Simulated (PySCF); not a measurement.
**H3PO2 (SMILES O=[PH2]O) at X3LYP/aug-pc-2 (sfX2C, density fitting)**

What is the electrostatic solvation energy at fixed shape (SS(V)PE, acetonitrile) of H3PO2 at X3LYP/aug-pc-2 (sfX2C, density fitting)? Input form: a Python script.

Program for the calculation: PySCF 2.14.0.

### 1 Starting point

The species is H3PO2 (6 atoms), meant as a singlet with charge 0. As SMILES, `O=[PH2]O`. The coordinates come from a GFN2-xTB relaxation. This is one conformer, not always the lowest.

Bond lengths: O1–P2 1.446 Å, P2–O3 1.599 Å, P2–H4 1.390 Å, P2–H5 1.390 Å, O3–H6 0.959 Å. Angles: O1–P2–O3 111.7°, O1–P2–H4 116.1°, O1–P2–H5 116.0°, O3–P2–H4 103.6°, O3–P2–H5 103.7°, P2–O3–H6 115.9°, H4–P2–H5 104.3°.

### 2 The energy at X3LYP/aug-pc-2 (sfX2C, density fitting)

run.py

```python
from pyscf import gto, dft

mol = gto.M(
    atom='''
O
P 1 1.44616
O 2 1.598513 1 111.67896
H 2 1.38995 1 116.0514 3 -118.47247
H 2 1.390041 4 104.31483 3 -108.22602
H 3 0.958555 2 115.92249 4 -54.34834
''',
    basis='aug-pc-2',
    verbose=4,
    max_memory=1860,
)

mf = dft.RKS(mol, xc='x3lyp')
mf = mf.sfx2c1e()
mf = mf.density_fit()
mf.kernel()

etot = mf.e_tot
print('Final energy', etot)
```

Started as:

```bash
$ OMP_NUM_THREADS=1 python run.py
```

The program printed:

```text
PySCF version 2.14.0

[INPUT] num. atoms = 6
[INPUT] num. electrons = 34
[INPUT] charge = 0
[INPUT] spin (= nelec alpha-beta = 2S) = 0
[INPUT] symmetry False subgroup None
[INPUT] Mole.unit = angstrom
[INPUT] Symbol           X                Y                Z      unit          X                Y                Z       unit  Magmom
[INPUT]  1 O      0.000000000000   0.000000000000   0.000000000000 AA    0.000000000000   0.000000000000   0.000000000000 Bohr   0.0
[INPUT]  2 P      1.446160000000   0.000000000000   0.000000000000 AA    2.732846332301   0.000000000000   0.000000000000 Bohr   0.0
[INPUT]  3 O      2.036659556077   0.000000000000   1.485447436109 AA    3.848728769964   0.000000000000   2.807088826683 Bohr   0.0
[INPUT]  4 H      2.056594457188   1.097692927540  -0.595315893293 AA    3.886400273384   2.074339001922  -1.124983995924 Bohr   0.0
[INPUT]  5 H      2.056296006044  -1.097663791511  -0.595887771830 AA    3.885836282461  -2.074283942807  -1.126064689735 Bohr   0.0
[INPUT]  6 H      2.992586717150   0.000102973609   1.556376556677 AA    5.655169299425   0.000194591918   2.941125438814 Bohr   0.0

nuclear repulsion = 125.548169585186
number of shells = 21
number of NR pGTOs = 276
number of NR cGTOs = 211
basis = aug-pc-2
ecp = {}

******** <class 'pyscf.df.df_jk.DFsfX2C1eRKS'> ********
method = DFsfX2C1eRKS
initial guess = minao
damping factor = 0
level_shift factor = 0
DIIS = <class 'pyscf.scf.diis.CDIIS'>
diis_start_cycle = 1
diis_space = 8
diis_damp = 0
SCF conv_tol = 1e-09
SCF conv_tol_grad = None
SCF max_cycles = 50
direct_scf = False
XC library pyscf.dft.libxc version 7.0.0
    S. Lehtola, C. Steigemann, M. J.T. Oliveira, and M. A.L. Marques.,  SoftwareX 7, 1–5 (2018)
XC functionals = x3lyp
    X. Xu and W. A. Goddard.,  Proc. Natl. Acad. Sci. U. S. A. 101, 2673 (2004)
radial grids:
    Treutler-Ahlrichs [JCP 102, 346 (1995); DOI:10.1063/1.469408] (M4) radial grids

becke partition: Becke, JCP 88, 2547 (1988); DOI:10.1063/1.454033
pruning grids: <function nwchem_prune>
grids dens level: 3
symmetrized grids: False
atomic radii adjust function: <function treutler_atomic_radii_adjust>
small_rho_cutoff = 0

******** <class 'pyscf.x2c.sfx2c1e.SpinFreeX2CHelper'> ********
approx = 1e
xuncontract = 1
Set gradient conv threshold to 3.16228e-05
Initial guess from minao.
tot grids = 76768
******** <class 'pyscf.df.df.DF'> ********
auxbasis = None
ETB for O: l = 0, exps = 0.136282 * 2^n , n = 0..14
ETB for O: l = 1, exps = 0.10682943060786197 * 2^n , n = 0..12
ETB for O: l = 2, exps = 0.083742 * 2^n , n = 0..10
ETB for O: l = 3, exps = 0.14504366666628363 * 2^n , n = 0..7
ETB for O: l = 4, exps = 0.25122 * 2^n , n = 0..4
ETB for H: l = 0, exps = 0.044668 * 2^n , n = 0..11
ETB for H: l = 1, exps = 0.07736666812006318 * 2^n , n = 0..8
ETB for H: l = 2, exps = 0.134002 * 2^n , n = 0..4
ETB for P: l = 0, exps = 0.081096 * 2^n , n = 0..19
ETB for P: l = 1, exps = 0.06219288396593295 * 2^n , n = 0..17
ETB for P: l = 2, exps = 0.047696 * 2^n , n = 0..15
ETB for P: l = 3, exps = 0.0826113179655185 * 2^n , n = 0..9
ETB for P: l = 4, exps = 0.143086 * 2^n , n = 0..4

WARN: Even tempered Gaussians are generated as DF auxbasis for  O H P

init E= -494.941345099172
  HOMO = -0.36847805629742  LUMO = -0.0460558681853407  gap/eV = 8.77355
cycle= 1 E= -494.262561205594  delta_E= 0.679  |g|= 1.14  |ddm|= 2.56
  HOMO = -0.123709586998025  LUMO = -0.0381255870651991  gap/eV = 2.32886
cycle= 2 E= -493.091223389105  delta_E= 1.17  |g|= 2.57  |ddm|= 3.97
  HOMO = -0.32480897386505  LUMO = -0.0333117990026999  gap/eV = 7.93204
cycle= 3 E= -494.482163462988  delta_E= -1.39  |g|= 0.31  |ddm|= 3.29
  HOMO = -0.298142941862749  LUMO = -0.0392667353736016  gap/eV = 7.04438
cycle= 4 E= -494.493422967639  delta_E= -0.0113  |g|= 0.211  |ddm|= 0.43
  HOMO = -0.305431995826842  LUMO = -0.0362466235405172  gap/eV = 7.32491
cycle= 5 E= -494.500897776692  delta_E= -0.00747  |g|= 0.0154  |ddm|= 0.198
  HOMO = -0.306824367150068  LUMO = -0.0356375746225552  gap/eV = 7.37937
cycle= 6 E= -494.500952528213  delta_E= -5.48e-05  |g|= 0.00411  |ddm|= 0.035
  HOMO = -0.306876745733511  LUMO = -0.0355005129507298  gap/eV = 7.38452
cycle= 7 E= -494.500955899058  delta_E= -3.37e-06  |g|= 0.00075  |ddm|= 0.00652
  HOMO = -0.307046186210085  LUMO = -0.0355083308338706  gap/eV = 7.38892
cycle= 8 E= -494.500956026153  delta_E= -1.27e-07  |g|= 0.000165  |ddm|= 0.00121
  HOMO = -0.307018300014201  LUMO = -0.0355072242533438  gap/eV = 7.38819
cycle= 9 E= -494.500956032363  delta_E= -6.21e-09  |g|= 2.51e-05  |ddm|= 0.000247
  HOMO = -0.307017839762245  LUMO = -0.0355080072397982  gap/eV = 7.38816
cycle= 10 E= -494.500956032481  delta_E= -1.18e-10  |g|= 4.46e-06  |ddm|= 4.49e-05
  HOMO = -0.307016407655866  LUMO = -0.0355078503710367  gap/eV = 7.38812
Extra cycle  E= -494.500956032476  delta_E= 4.89e-12  |g|= 7.41e-06  |ddm|= 9.83e-06
converged SCF energy = -494.500956032476
Final energy -494.5009560324762
```

It took 22 s on 1 thread of Arm Neoverse V1, shared host; peak memory 0.81 GiB.

### 3 A single-point energy at X3LYP/aug-pc-2 (sfX2C, density fitting, SS(V)PE acetonitrile)

run.py

```python
from pyscf import gto, dft, solvent

system = gto.M(
    atom='''
O
P 1 1.44616
O 2 1.598513 1 111.67896
H 2 1.38995 1 116.0514 3 -118.47247
H 2 1.390041 4 104.31483 3 -108.22602
H 3 0.958555 2 115.92249 4 -54.34834
''',
    spin=0,
    max_memory=1860,
    verbose=4,
    basis='aug-pc-2',
)

ks = dft.RKS(system)
ks.xc = 'x3lyp'
ks = ks.sfx2c1e()
ks = ks.density_fit()
ks = ks.PCM()
ks.with_solvent.method = 'SS(V)PE'
ks.with_solvent.eps = 35.688
ks.kernel()

e_tot = ks.e_tot
print('Final energy', e_tot)
```

Started as:

```bash
$ OMP_NUM_THREADS=1 python run.py
```

The program printed:

```text
PySCF version 2.14.0

[INPUT] num. atoms = 6
[INPUT] num. electrons = 34
[INPUT] charge = 0
[INPUT] spin (= nelec alpha-beta = 2S) = 0
[INPUT] symmetry False subgroup None
[INPUT] Mole.unit = angstrom
[INPUT] Symbol           X                Y                Z      unit          X                Y                Z       unit  Magmom
[INPUT]  1 O      0.000000000000   0.000000000000   0.000000000000 AA    0.000000000000   0.000000000000   0.000000000000 Bohr   0.0
[INPUT]  2 P      1.446160000000   0.000000000000   0.000000000000 AA    2.732846332301   0.000000000000   0.000000000000 Bohr   0.0
[INPUT]  3 O      2.036659556077   0.000000000000   1.485447436109 AA    3.848728769964   0.000000000000   2.807088826683 Bohr   0.0
[INPUT]  4 H      2.056594457188   1.097692927540  -0.595315893293 AA    3.886400273384   2.074339001922  -1.124983995924 Bohr   0.0
[INPUT]  5 H      2.056296006044  -1.097663791511  -0.595887771830 AA    3.885836282461  -2.074283942807  -1.126064689735 Bohr   0.0
[INPUT]  6 H      2.992586717150   0.000102973609   1.556376556677 AA    5.655169299425   0.000194591918   2.941125438814 Bohr   0.0

nuclear repulsion = 125.548169585186
number of shells = 21
number of NR pGTOs = 276
number of NR cGTOs = 211
basis = aug-pc-2
ecp = {}

[... 32 lines left out ...]
WARN: PCM is an experimental feature. It is still in testing.
[... 24 lines left out ...]
WARN: Even tempered Gaussians are generated as DF auxbasis for  H P O
[... 2 lines left out ...]
Solvent Energy = -0.00031680024522464
[... 3 lines left out ...]
Solvent Energy = -0.0497371893886102
[... 3 lines left out ...]
Solvent Energy = -0.00478783806686335
[... 3 lines left out ...]
Solvent Energy = -0.0277138002081351
[... 3 lines left out ...]
Solvent Energy = -0.0245994501622739
[... 3 lines left out ...]
Solvent Energy = -0.0247232034588579
[... 3 lines left out ...]
Solvent Energy = -0.0247312132701831
[... 3 lines left out ...]
Solvent Energy = -0.0247527825219368
[... 3 lines left out ...]
Solvent Energy = -0.024754273108713
[... 3 lines left out ...]
Solvent Energy = -0.0247535464621811
[... 3 lines left out ...]
Solvent Energy = -0.0247532816156798
[... 1 line left out ...]
converged SCF energy = -494.520664787291
Final energy -494.52066478729114
```

It took 44 s on 1 thread of Arm Neoverse V1, shared host; peak memory 0.88 GiB.

### 4 What came out

At X3LYP/aug-pc-2 (sfX2C, density fitting):

| quantity | value |
| --- | --- |
| gas phase: total energy | -494.50096 Eh |
| gas phase: dipole moment | 4.86 D |
| gas phase: HOMO energy | -8.35 eV |
| gas phase: LUMO energy | -0.97 eV |
| gas phase: HOMO–LUMO gap | 7.39 eV |
| SS(V)PE, acetonitrile: total energy | -494.52066 Eh |
| SS(V)PE, acetonitrile: dipole moment | 6.33 D |
| SS(V)PE, acetonitrile: HOMO energy | -8.42 eV |
| SS(V)PE, acetonitrile: LUMO energy | -0.30 eV |
| SS(V)PE, acetonitrile: HOMO–LUMO gap | 8.12 eV |
| SS(V)PE, acetonitrile: solvent term in the energy | -65.0 kJ/mol |
| energy change from gas to solvent at fixed shape | -0.536 eV |

In words: The solvent model (SS(V)PE, acetonitrile) lowers the energy by 0.54 eV (−12.4 kcal/mol) at the same shape. It holds the electrostatic part alone, without cavity or dispersion terms. Mulliken charges (SS(V)PE, acetonitrile) run from -1.09 on O1 to +1.40 on P2; in a basis this large or diffuse they mean little.
